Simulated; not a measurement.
# AlPNH+ (quartet): correlated methods under varied settings

Aim: run AlPNH+ (quartet) at one geometry under a spread of methods and options, and see what each costs and gives.

Computed with an electronic-structure code, Gaussian basis. Level: the settings change from run to run.

25 further runs of the same task are left out: 5 for a known fault of the program, 7 that didn't finish, 13 set aside as unsound or not needed.

**1. The system**

The geometry is a PBE0/def2-TZVP stationary point (not a proven minimum) of the parent state, kept for this charge and spin.

4 atoms, charge 1, spin multiplicity 4.

Atoms are counted from 1 here; the program's logs count them from 0.

Bond lengths: Al1–N3 1.841 Å, P2–N3 1.689 Å, N3–H4 1.016 Å. Angles: Al1–N3–P2 119.9°, Al1–N3–H4 124.3°, P2–N3–H4 115.8°.

As a file:

```csv
atom,x (Å),y (Å),z (Å)
Al1,0.00000,0.19441,1.63182
P2,0.00000,0.19613,-1.42544
N3,0.00000,-0.68612,0.01490
H4,0.00000,-1.69665,-0.08559
```

**2. MRCISD+Q(9,7)/6-31G**

File in.yaml:

```yaml
crystal:
  periodic: [false, false, false]
  atoms:
    - {symbol: Al, position_ang: [0.000000, 0.194411, 1.631818]}
    - {symbol: P, position_ang: [0.000000, 0.196128, -1.425444]}
    - {symbol: N, position_ang: [0.000000, -0.686115, 0.014898]}
    - {symbol: H, position_ang: [0.000000, -1.696652, -0.085591]}
basis:
  gaussian: {orbitals: 6-31G}
total_charge: 1
magnetization: {spin_polarized: false, initial_magnetization: 3}
correlation: {method: fic_mrcisd_q, electrons: outside_noble_gas, active_space: {window: {electrons: 9, orbitals: 7}, states: [{multiplicity: 4, weights: [0.5, 1]}, {multiplicity: 6, weights: [1]}], root: 0}}
```

The run is started by

```sh
$ dft run in.yaml --threads 1 --pin off --events-out ev --progress --plain --max-ram 2393MiB
```

Output, cut to the lines that bear on the results:

```text
Functional definition: HF
  name "HF"
  cite "Fock, Z. Phys. 61, 126 (1930) doi:10.1007/BF01340294"
  parent pbe
[...]
801 factors; integrals over basis functions are off by at most 1.6e-7 eV
[...]
mean field -17342.13109464 eV, -637.3115628095 hartree, gradient 2.8e-6 eV, S^2 3.750000; 8 other end points of the search recorded, 0 dependent functions left out
reference -17342.13109464 eV, -637.3115628095 hartree; 19, 16 occupied and 18, 21 virtual orbitals, 801 factors
state -17341.52819326 eV, -637.2894065924 hartree
state -17341.40027981 eV, -637.2847058598 hartree
contracted CI cycle   1: correlation 0.00000000 eV, 0.0000000000 hartree, residual 1.76e1 eV
contracted CI cycle   2: correlation -4.36139230 eV, -0.1602782109 hartree, residual 4.15e0 eV
contracted CI cycle   3: correlation -4.70514472 eV, -0.1729108791 hartree, residual 1.06e0 eV
contracted CI cycle   4: correlation -4.73062042 eV, -0.1738470940 hartree, residual 2.81e-1 eV
contracted CI cycle   5: correlation -4.73254633 eV, -0.1739178696 hartree, residual 9.20e-2 eV
contracted CI cycle   6: correlation -4.73276852 eV, -0.1739260351 hartree, residual 3.22e-2 eV
contracted CI cycle   7: correlation -4.73279714 eV, -0.1739270869 hartree, residual 1.24e-2 eV
contracted CI cycle   8: correlation -4.73280107 eV, -0.1739272312 hartree, residual 4.57e-3 eV
contracted CI cycle   9: correlation -4.73280154 eV, -0.1739272487 hartree, residual 1.52e-3 eV
[...]
contracted CI cycle   6: correlation -3.99303362 eV, -0.1467412789 hartree, residual 1.90e-2 eV
contracted CI cycle   7: correlation -3.99304073 eV, -0.1467415403 hartree, residual 5.14e-3 eV
contracted CI cycle   8: correlation -3.99304127 eV, -0.1467415602 hartree, residual 1.58e-3 eV
state -17341.40027981 eV, -637.2847058598 hartree; corrected -17345.69309736 eV, -637.4424639948 hartree
state -17338.65482807 eV, -637.1838123693 hartree
contracted CI cycle   1: correlation 0.00000000 eV, 0.0000000000 hartree, residual 1.55e1 eV
contracted CI cycle   2: correlation -3.34663909 eV, -0.1229867182 hartree, residual 2.91e0 eV
contracted CI cycle   3: correlation -3.52495296 eV, -0.1295396321 hartree, residual 8.78e-1 eV
contracted CI cycle   4: correlation -3.53959033 eV, -0.1300775453 hartree, residual 2.28e-1 eV
contracted CI cycle   5: correlation -3.54069657 eV, -0.1301181990 hartree, residual 6.46e-2 eV
contracted CI cycle   6: correlation -3.54078527 eV, -0.1301214585 hartree, residual 2.05e-2 eV
contracted CI cycle   7: correlation -3.54079448 eV, -0.1301217970 hartree, residual 6.14e-3 eV
contracted CI cycle   8: correlation -3.54079537 eV, -0.1301218297 hartree, residual 2.17e-3 eV
contracted CI cycle   9: correlation -3.54079548 eV, -0.1301218337 hartree, residual 7.31e-4 eV
state -17338.65482807 eV, -637.1838123693 hartree; corrected -17342.43100462 eV, -637.3225842979 hartree
an earlier search ended where averaged states of different weights were degenerate, so these states were given the mean of their weights and the orbitals were optimised with it; in the result, neighbours among these states lie up to 1.3e-1 eV apart
Total energy: -17346.82857087 eV, -637.4841918768 hartree
```

It took 7.5 s on 1 thread of Arm Neoverse V1, shared host.

From the report: 130 determinants; active occupations (of the averaged states) 1.99, 1.95, 1.55, 1.04, 1.00, 0.75, 0.71.

**3. HF/6-31G**

File in.yaml:

```yaml
crystal:
  periodic: [false, false, false]
  atoms:
    - {symbol: Al, position_ang: [0.000000, 0.194411, 1.631818]}
    - {symbol: P, position_ang: [0.000000, 0.196128, -1.425444]}
    - {symbol: N, position_ang: [0.000000, -0.686115, 0.014898]}
    - {symbol: H, position_ang: [0.000000, -1.696652, -0.085591]}
basis:
  gaussian: {orbitals: 6-31G}
total_charge: 1
magnetization: {spin_polarized: true, initial_magnetization: 3}
hamiltonian: {xc: hf}
accuracy: high
output: {orbitals: {seedname: orbitals}}
```

The command is unchanged.

Output:

```text
Functional definition: HF
  name "HF"
  cite "Fock, Z. Phys. 61, 126 (1930) doi:10.1007/BF01340294"
  parent pbe
  exchange = exact_x
  correlation = 0
860 factors; integrals over basis functions are off by at most 3.8e-9 eV
mean field evaluation 1: about -17335.1390 eV, gradient 3.7e1 eV
mean field evaluation 2: about -17335.1506 eV, gradient 3.7e1 eV
mean field evaluation 4: about -17342.0867 eV, gradient 3.1e0 eV
mean field evaluation 8: about -17342.2503 eV, gradient 2.2e-1 eV
mean field evaluation 16: about -17342.2531 eV, gradient 1.1e-8 eV
mean field evaluation 32: about -17338.0287 eV, gradient 1.9e0 eV
mean field evaluation 64: about -17338.1279 eV, gradient 1.1e1 eV
mean field evaluation 96: about -17340.7762 eV, gradient 3.6e-1 eV
mean field -17342.25311761 eV, -637.3160470708 hartree, gradient 1.1e-8 eV, S^2 3.767715; 2 other end points of the search recorded, 0 dependent functions left out
reference -17342.25311761 eV, -637.3160470708 hartree; 19, 16 occupied and 18, 21 virtual orbitals, 860 factors
Total energy: -17342.25311761 eV, -637.3160470708 hartree
```

Wall time 1.3 s (1 thread of Arm Neoverse V1, shared host).

From the report: ⟨S²⟩ of the determinant 3.768 (pure quartet: 3.75).

**4. BCCD(T) on UHF/6-31G**

Changes to in.yaml since step 3:

```diff
@@ -11,4 +11,2 @@
 magnetization: {spin_polarized: true, initial_magnetization: 3}
-hamiltonian: {xc: hf}
-accuracy: high
-output: {orbitals: {seedname: orbitals}}
+correlation: {method: bccd_t, electrons: valence}
```

The command is unchanged.

Output, cut to the lines that bear on the results:

```text
Functional definition: HF
  name "HF"
  cite "Fock, Z. Phys. 61, 126 (1930) doi:10.1007/BF01340294"
  parent pbe
[...]
442 factors; integrals over basis functions are off by at most 2.8e-4 eV
[...]
mean field -17342.25284947 eV, -637.3160372168 hartree, gradient 1.6e-6 eV, S^2 3.767714; 10 other end points of the search recorded, 0 dependent functions left out
determinant -17342.25284947 eV, -637.3160372168 hartree, with singles and doubles -17346.93235840 eV, -637.4880059981 hartree
determinant -17340.86609698 eV, -637.2650750029 hartree, with singles and doubles -17345.15494253 eV, -637.4226871696 hartree
determinant -17340.84129975 eV, -637.2641637214 hartree, with singles and doubles -17345.66828546 eV, -637.4415521744 hartree
determinant -17339.20425828 eV, -637.2040035571 hartree, with singles and doubles -17343.83512577 eV, -637.3741847984 hartree
determinant -17338.45526130 eV, -637.1764784255 hartree, with singles and doubles -17342.12138250 eV, -637.3112058949 hartree
11 core orbitals not correlated: weight in the atoms' cores, before any rotation towards them, 1.000 or more for the frozen orbitals, at most 0.000 for the correlated occupied ones
reference -17342.25284947 eV, -637.3160372168 hartree; 8, 5 occupied and 18, 21 virtual orbitals, 442 factors
second order -4.23836144 eV of doubles, -0.00000000 eV of singles
cycle   1  -4.63315736 eV  change    4.6e-2 eV  update   2.8e-2
[...]
cycle  12  -4.63849558 eV  change    1.1e-6 eV  update   8.2e-6
perturbative correction -0.19882300 eV, -0.0073066103 hartree
Total energy: -17347.09016804 eV, -637.4938053956 hartree
```

Wall time 4.3 s (1 thread of Arm Neoverse V1, shared host).

From the report: ⟨S²⟩ of the determinant 3.768 (pure quartet: 3.75); correlation -4.8373 eV; largest double amplitude 0.05.

**5. CCSDT on ROHF/STO-3G**

Changes to in.yaml since step 4:

```diff
@@ -8,5 +8,6 @@
 basis:
-  gaussian: {orbitals: 6-31G}
+  gaussian: {orbitals: STO-3G}
 total_charge: 1
-magnetization: {spin_polarized: true, initial_magnetization: 3}
-correlation: {method: bccd_t, electrons: valence}
+magnetization: {spin_polarized: false, initial_magnetization: 3}
+hamiltonian: {pseudopotentials: {relativity: scalar}}
+correlation: {method: ccsdt, electrons: valence}
```

The command is unchanged.

Output, cut to the lines that bear on the results:

```text
Functional definition: HF
  name "HF"
  cite "Fock, Z. Phys. 61, 126 (1930) doi:10.1007/BF01340294"
  parent pbe
[...]
423 factors; integrals over basis functions are off by at most 3.9e-8 eV
[...]
mean field -17171.67324023 eV, -631.0473522002 hartree, gradient 2.9e-6 eV, S^2 3.750000; 5 other end points of the search recorded, 0 dependent functions left out
[...]
determinant -17171.67324023 eV, -631.0473522002 hartree, with singles and doubles -17174.61346564 eV, -631.1554034913 hartree
determinant -17171.45131961 eV, -631.0391967678 hartree, with singles and doubles -17174.05091246 eV, -631.1347300430 hartree
determinant -17168.86255153 eV, -630.9440612956 hartree, with singles and doubles -17172.44921375 eV, -631.0758687013 hartree
determinant -17168.44765109 eV, -630.9288139859 hartree, with singles and doubles -17171.70229439 eV, -631.0484199210 hartree
11 core orbitals not correlated: weight in the atoms' cores, before any rotation towards them, 1.000 or more for the frozen orbitals, at most 0.000 for the correlated occupied ones
reference -17171.67324023 eV, -631.0473522002 hartree; 8, 5 occupied and 5, 8 virtual orbitals, 423 factors
second order -2.24805012 eV of doubles, -0.07215325 eV of singles
cycle   1  -2.54224368 eV  change   -2.2e-1 eV  update   1.2e-1
[...]
cycle  21  -3.12837388 eV  change    2.0e-7 eV  update   1.5e-6
Total energy: -17174.80161411 eV, -631.1623178200 hartree
Relativity: scalar
```

Run time: 2.1 s. Hardware: 1 thread of Arm Neoverse V1, shared host.

From the report: correlation -3.1284 eV; T1 0.048; largest double amplitude 0.08.

**6. BCCD(T) on ROHF/cc-pVDZ**

Changes to in.yaml since step 5:

```diff
@@ -8,6 +8,5 @@
 basis:
-  gaussian: {orbitals: STO-3G}
+  gaussian: {orbitals: cc-pVDZ}
 total_charge: 1
 magnetization: {spin_polarized: false, initial_magnetization: 3}
-hamiltonian: {pseudopotentials: {relativity: scalar}}
-correlation: {method: ccsdt, electrons: valence}
+correlation: {method: bccd_t, electrons: valence}
```

The command is unchanged.

Output, cut to the lines that bear on the results:

```text
Functional definition: HF
  name "HF"
  cite "Fock, Z. Phys. 61, 126 (1930) doi:10.1007/BF01340294"
  parent pbe
[...]
554 factors; integrals over basis functions are off by at most 1.4e-3 eV
[...]
mean field -17344.37609695 eV, -637.3940651224 hartree, gradient 2.7e-6 eV, S^2 3.750000; 12 other end points of the search recorded, 0 dependent functions left out
[...]
determinant -17344.37609695 eV, -637.3940651224 hartree, with singles and doubles -17352.58739970 eV, -637.6958249328 hartree
determinant -17343.15706179 eV, -637.3492664068 hartree, with singles and doubles -17351.32641284 eV, -637.6494845205 hartree
determinant -17342.93569166 eV, -637.3411312045 hartree, with singles and doubles -17350.82932821 eV, -637.6312169971 hartree
determinant -17342.29307702 eV, -637.3175155522 hartree, with singles and doubles -17350.71084124 eV, -637.6268626813 hartree
determinant -17341.67746702 eV, -637.2948923020 hartree, with singles and doubles -17350.18002317 eV, -637.6073554769 hartree
determinant -17341.52616702 eV, -637.2893321294 hartree, with singles and doubles -17349.57641459 eV, -637.5851732708 hartree
determinant -17341.39025763 eV, -637.2843375516 hartree, with singles and doubles -17349.98637015 eV, -637.6002388600 hartree
11 core orbitals not correlated: weight in the atoms' cores, before any rotation towards them, 1.000 or more for the frozen orbitals, at most 0.000 for the correlated occupied ones
reference -17344.37609695 eV, -637.3940651224 hartree; 8, 5 occupied and 36, 39 virtual orbitals, 554 factors
second order -7.45767760 eV of doubles, -0.10001073 eV of singles
cycle   1  -8.17601041 eV  change    3.5e-2 eV  update   2.2e-2
[...]
cycle  12  -8.18617591 eV  change   -3.9e-6 eV  update   1.1e-5
perturbative correction -0.33478302 eV, -0.0123030490 hartree
Total energy: -17352.89705588 eV, -637.7072045874 hartree
```

Run time: 11 s. Hardware: 1 thread of Arm Neoverse V1, shared host.

From the report: correlation -8.5210 eV; largest double amplitude 0.04.

**7. MRCISD+Q(3,8)/6-31G**

Changes to in.yaml since step 6:

```diff
@@ -8,5 +8,6 @@
 basis:
-  gaussian: {orbitals: cc-pVDZ}
+  gaussian: {orbitals: 6-31G}
 total_charge: 1
 magnetization: {spin_polarized: false, initial_magnetization: 3}
-correlation: {method: bccd_t, electrons: valence}
+correlation: {method: fic_mrcisd_q, electrons: outside_noble_gas, active_space: {window: {electrons: 3, orbitals: 8}}}
+accuracy: high
```

The command is unchanged.

Output, cut to the lines that bear on the results:

```text
Functional definition: HF
  name "HF"
  cite "Fock, Z. Phys. 61, 126 (1930) doi:10.1007/BF01340294"
  parent pbe
[...]
860 factors; integrals over basis functions are off by at most 3.8e-9 eV
[...]
mean field -17342.13109473 eV, -637.3115628126 hartree, gradient 2.2e-8 eV, S^2 3.750000; 8 other end points of the search recorded, 0 dependent functions left out
reference -17342.13109473 eV, -637.3115628126 hartree; 19, 16 occupied and 18, 21 virtual orbitals, 860 factors
state -17342.18430922 eV, -637.3135184092 hartree
contracted CI cycle   1: correlation 0.00000000 eV, 0.0000000000 hartree, residual 1.73e1 eV
contracted CI cycle   2: correlation -4.10868569 eV, -0.1509914143 hartree, residual 3.25e0 eV
contracted CI cycle   3: correlation -4.33624472 eV, -0.1593540544 hartree, residual 9.69e-1 eV
[...]
contracted CI cycle   8: correlation -4.35958408 eV, -0.1602117598 hartree, residual 4.98e-3 eV
contracted CI cycle   9: correlation -4.35958475 eV, -0.1602117845 hartree, residual 1.77e-3 eV
contracted CI cycle  10: correlation -4.35958483 eV, -0.1602117875 hartree, residual 6.54e-4 eV
contracted CI cycle  11: correlation -4.35958484 eV, -0.1602117879 hartree, residual 2.10e-4 eV
contracted CI cycle  12: correlation -4.35958484 eV, -0.1602117879 hartree, residual 6.63e-5 eV
contracted CI cycle  13: correlation -4.35958484 eV, -0.1602117879 hartree, residual 2.16e-5 eV
contracted CI cycle  14: correlation -4.35958484 eV, -0.1602117879 hartree, residual 7.42e-6 eV
contracted CI cycle  15: correlation -4.35958484 eV, -0.1602117879 hartree, residual 2.43e-6 eV
contracted CI cycle  16: correlation -4.35958484 eV, -0.1602117879 hartree, residual 7.20e-7 eV
state -17342.18430922 eV, -637.3135184092 hartree; corrected -17346.93921367 eV, -637.4882579247 hartree
Total energy: -17346.93921367 eV, -637.4882579247 hartree
```

It took 21 s on 1 thread of Arm Neoverse V1, shared host.

From the report: 31 determinants; active occupations 1.00, 1.00, 1.00, 0.00, 0.00, 0.00, 0.00, 0.00.

**8. CCSDT(Q)/B/STO-3G**

Changes to in.yaml since step 7:

```diff
@@ -8,6 +8,6 @@
 basis:
-  gaussian: {orbitals: 6-31G}
+  gaussian: {orbitals: STO-3G}
 total_charge: 1
 magnetization: {spin_polarized: false, initial_magnetization: 3}
-correlation: {method: fic_mrcisd_q, electrons: outside_noble_gas, active_space: {window: {electrons: 3, orbitals: 8}}}
-accuracy: high
+hamiltonian: {xc: {name: PBE}}
+correlation: {method: ccsdt_q_b, electrons: outside_noble_gas}
```

The command is unchanged.

Output, cut to the lines that bear on the results:

```text
Functional definition: PBE
  name "PBE"
  cite "Perdew, Burke & Ernzerhof, Phys. Rev. Lett. 77, 3865 (1996) doi:10.1103/PhysRevLett.77.3865"
  parent pbe
[...]
423 factors; integrals over basis functions are off by at most 2.8e-8 eV
[...]
mean field -17169.31015409 eV, -630.9605103865 hartree, gradient 4.5e-6 eV, S^2 3.750000; 9 other end points of the search recorded, 0 dependent functions left out
[...]
11 core orbitals not correlated: weight in the atoms' cores, before any rotation towards them, 0.999 or more for the frozen orbitals, at most 0.000 for the correlated occupied ones
reference -17143.81530861 eV, -630.0235920959 hartree; 8, 5 occupied and 5, 8 virtual orbitals, 423 factors
second order -3.06715052 eV of doubles, -0.62791453 eV of singles
cycle   1  -3.29730627 eV  change    3.5e-1 eV  update   1.6e-1
[...]
cycle  20  -3.96991803 eV  change    1.4e-6 eV  update   1.2e-6
perturbative correction -0.00553851 eV, -0.0002035364 hartree
Total energy: -17147.79076514 eV, -630.1696874290 hartree
```

Run time: 8.5 s. Hardware: 1 thread of Arm Neoverse V1, shared host.

From the report: correlation -3.9755 eV; T1 0.035; largest double amplitude 0.08. The orbitals are Kohn-Sham ones, so correlation energy and T1 don't compare with those on Hartree-Fock orbitals.

**9. BCCD/cc-pVDZ**

Changes to in.yaml since step 8:

```diff
@@ -8,6 +8,8 @@
 basis:
-  gaussian: {orbitals: STO-3G}
+  gaussian: {orbitals: cc-pVDZ}
 total_charge: 1
 magnetization: {spin_polarized: false, initial_magnetization: 3}
-hamiltonian: {xc: {name: PBE}}
-correlation: {method: ccsdt_q_b, electrons: outside_noble_gas}
+hamiltonian: {xc: {name: B3LYP}}
+correlation: {method: bccd, electrons: outside_noble_gas}
+accuracy: high
+scf: {lower_state_search: full}
```

Same command.

Output, cut to the lines that bear on the results:

```text
Functional definition: B3LYP
  name "B3LYP"
  cite "Stephens, Devlin, Chabalowski & Frisch, J. Phys. Chem. 98, 11623 (1994) doi:10.1021/j100096a001"
  cite "Becke, Phys. Rev. A 38, 3098 (1988) doi:10.1103/PhysRevA.38.3098"
  cite "Lee, Yang & Parr, Phys. Rev. B 37, 785 (1988) doi:10.1103/PhysRevB.37.785"
  cite "Vosko, Wilk & Nusair, Can. J. Phys. 58, 1200 (1980) doi:10.1139/p80-159"
[...]
1200 factors; integrals over basis functions are off by at most 3.9e-9 eV
[...]
mean field -17382.99937635 eV, -638.8134444606 hartree, gradient 1.9e-8 eV, S^2 3.750000; 10 other end points of the search recorded, 0 dependent functions left out
[...]
11 core orbitals not correlated: weight in the atoms' cores, before any rotation towards them, 1.000 or more for the frozen orbitals, at most 0.000 for the correlated occupied ones
reference -17343.71480116 eV, -637.3697629505 hartree; 8, 5 occupied and 36, 39 virtual orbitals, 1200 factors
second order -8.11454493 eV of doubles, -0.46413489 eV of singles
cycle   1  -8.37166103 eV  change    2.0e-1 eV  update   1.2e-1
[...]
cycle  30  -8.74551508 eV  change  -2.6e-10 eV  update  8.3e-10
Total energy: -17352.46031624 eV, -637.6911547018 hartree
```

Run time: 47 s. Hardware: 1 thread of Arm Neoverse V1, shared host.

From the report: correlation -8.7455 eV; largest double amplitude 0.04.

**10. All runs side by side**

Where basis and cores are those of an earlier UCCSDT(Q)/cc-pVDZ run (-17352.9697 eV), and the state is the same kind, the miss against it is given.

```csv
level,correlated,functions,energy (eV),from UCCSDT(Q) (meV),time
"MRCISD+Q(9,7)/6-31G (lowest root of an average)",outside noble gas,37,-17346.8286,,7.5 s
HF/6-31G,,37,-17342.2531,,1.3 s
BCCD(T) on UHF/6-31G,valence,37,-17347.0902,,4.3 s
CCSDT on ROHF/STO-3G (relativity set),valence,24,-17174.8016,,2.1 s
BCCD(T) on ROHF/cc-pVDZ,valence,55,-17352.8971,72.7,11 s
"MRCISD+Q(3,8)/6-31G",outside noble gas,37,-17346.9392,,21 s
CCSDT(Q)/B/STO-3G (on PBE orbitals),outside noble gas,24,-17147.7908,,8.5 s
BCCD/cc-pVDZ (on B3LYP orbitals),outside noble gas,55,-17352.4603,509.4,47 s
```

**11. Summary of results**

| quantity | value |
| --- | --- |
| runs | 8 |
| quickest | HF/6-31G, 1.3 s |
| slowest | BCCD/cc-pVDZ (on B3LYP orbitals), 47 s |

Total energies in different bases, with other cores or another treatment of relativity can't be set against each other. BCCD/cc-pVDZ (on B3LYP orbitals) took 35 times as long as HF/6-31G; the jobs differ in more than the method. Among the correlated runs with a miss given, it spans +73 to +509 meV. Cores frozen from Kohn-Sham orbitals shift the total energy.
